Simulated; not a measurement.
# AlO+ (triplet): inputs that go wrong at distance Al1–O2 = 2.424 Å

2 inputs are run for AlO+ (triplet) as typed; the log has to tell whether the result can be used and what must change.

Method: the settings change from run to run; program: unnamed code, Gaussian basis.

38 further runs of the same task are left out: 18 for a known fault of the program, 17 that didn't finish, 3 set aside as unsound or not needed.

## (1) What is computed

The geometry derives from a PBE0/def2-TZVP stationary point (not a proven minimum). One bond is set to the value named and the two fragments are kept rigid.

2 atoms, charge 1, spin multiplicity 3.

Atoms are counted from 1 here; the program's logs count them from 0.

No contacts short enough for the rule that draws bonds.

As a file:

```tsv
atom	x (Å)	y (Å)	z (Å)
Al1	0.0000	0.0000	0.0000
O2	0.0000	0.0000	2.4240
```

## (2) Input 1

in.yaml

```yaml
crystal:
  periodic: [false, false, false]
  atoms:
    - {symbol: Al, position_ang: [0.000000, 0.000000, 0.000000]}
    - {symbol: O, position_ang: [0.000000, 0.000000, 4.580633]}
basis:
  gaussian: {orbitals: 6-31G, fitting: {mean_field: def2-universal-jkfit}}
total_charge: 1
magnetization: {spin_polarized: true, initial_magnetization: 2}
hamiltonian: {pseudopotentials: {relativity: scalar}}
correlation: {method: ccsdt_q_b, electrons: outside_noble_gas, diis_vectors: 4}
```

Launch:

```sh
dft run in.yaml --threads 1 --pin off --events-out ev --progress --plain --max-ram 2393MiB
```

Output (excerpt; [...] marks lines left out):

```text
Functional definition: HF
  name "HF"
  cite "Fock, Z. Phys. 61, 126 (1930) doi:10.1007/BF01340294"
  parent pbe
[...]
205 factors; integrals over basis functions are off by at most 4.7e-3 eV
[...]
mean field -8622.75317024 eV, -316.8803342942 hartree, gradient 7.1e-7 eV, S^2 2.003952; 12 other end points of the search recorded, 0 dependent functions left out
determinant -8622.75317024 eV, -316.8803342942 hartree, with singles and doubles -8625.35843829 eV, -316.9760761293 hartree
determinant -8622.68706157 eV, -316.8779048454 hartree, with singles and doubles -8625.28605114 eV, -316.9734159504 hartree
determinant -8622.75317024 eV, -316.8803342942 hartree, with singles and doubles -8625.35882226 eV, -316.9760902398 hartree
determinant -8622.68706157 eV, -316.8779048454 hartree, with singles and doubles -8625.28602976 eV, -316.9734151649 hartree
6 core orbitals not correlated: weight in the atoms' cores, before any rotation towards them, 1.000 or more for the frozen orbitals, at most 0.000 for the correlated occupied ones
reference -8622.75317024 eV, -316.8803342942 hartree; 5, 3 occupied and 11, 13 virtual orbitals, 205 factors
second order -1.94626630 eV of doubles, -0.00000000 eV of singles
cycle   1  -2.36297334 eV  change   -4.2e-1 eV  update   6.9e-2
[...]
cycle  26  -2.61733879 eV  change   -1.8e-8 eV  update   6.7e-7
perturbative correction -0.00052882 eV, -0.0000194336 hartree
Total energy: -8625.37103784 eV, -316.9765391542 hartree
Relativity: scalar
```

Wall time 2.7 s (1 thread of Arm Neoverse V1, shared host).

**Diagnosis.** The run converged, which proves nothing about the input. The coordinates are scaled by the bohr-ångström factor. The shortest distance is 4.58 Å, against 2.42 Å in the geometry of step 1. Its energy belongs to another geometry. To mend it, restore the coordinates in ångström.

## (3) Input 2

in.yaml

```yaml
crystal:
  periodic: [false, false, false]
  atoms:
    - {symbol: Al, position_ang: [0.000000, 0.000000, 0.000000]}
    - {symbol: O, position_ang: [0.000000, 0.000000, 2.424000]}
basis:
  gaussian: {orbitals: 6-31G}
total_charge: 1
magnetization: {spin_polarized: false, initial_magnetization: 2}
correlation: {method: sc_nevpt2, electrons: outside_noble_gas, active_space: {window: {electrons: 4, orbitals: 4}, states: [{multiplicity: 3, irrep: E1u, weights: [1]}]}}
```

Same command.

Output:

```text
Functional definition: HF
  name "HF"
  cite "Fock, Z. Phys. 61, 126 (1930) doi:10.1007/BF01340294"
  parent pbe
  exchange = exact_x
  correlation = 0
382 factors; integrals over basis functions are off by at most 3.8e-8 eV
mean field evaluation 1: about -8598.7698 eV, gradient 5.2e1 eV
mean field evaluation 2: about -8598.8636 eV, gradient 5.1e1 eV
mean field evaluation 4: about -8606.1172 eV, gradient 1.4e1 eV
mean field evaluation 8: about -8609.9969 eV, gradient 6.2e0 eV
mean field evaluation 16: about -8610.1921 eV, gradient 4.2e-1 eV
mean field evaluation 32: about -8610.3975 eV, gradient 1.3e0 eV
mean field evaluation 64: about -8603.0233 eV, gradient 3.8e-6 eV
mean field evaluation 96: about -8610.4074 eV, gradient 5.2e-1 eV
mean field evaluation 128: about -8609.6511 eV, gradient 1.6e1 eV
mean field evaluation 160: about -8603.0033 eV, gradient 8.1e0 eV
mean field evaluation 192: about -8610.1264 eV, gradient 1.8e0 eV
mean field -8610.40942747 eV, -316.4267101143 hartree, gradient 2.0e-6 eV, S^2 2.000000; 11 other end points of the search recorded, 0 dependent functions left out
reference -8610.40942747 eV, -316.4267101143 hartree; 11, 9 occupied and 11, 13 virtual orbitals, 382 factors
Error: the irrep E1u is not accepted for these orbitals, which take A1, B1, B2, A2, or 1 to 4
```

It took 0.48 s on 1 thread of Arm Neoverse V1, shared host.

**Diagnosis.** The run stopped with an error. The symmetry label isn't in the molecule's group. Cure: name an irrep that the log lists.

## (4) Summary

```tsv
input	level	ended	cause	time
1	CCSDT(Q)/B on UHF/6-31G	converged	the coordinates are scaled by the bohr-ångström factor	2.7 s
2	NEVPT2(4,4)/6-31G	stopped by an error	the symmetry label isn't in the molecule's group	0.48 s
```

1 converged, 1 stopped by an error. The input that converges on a wrong geometry or spin is the dangerous one: no error points at it, so geometry and ⟨S²⟩ have to be checked.
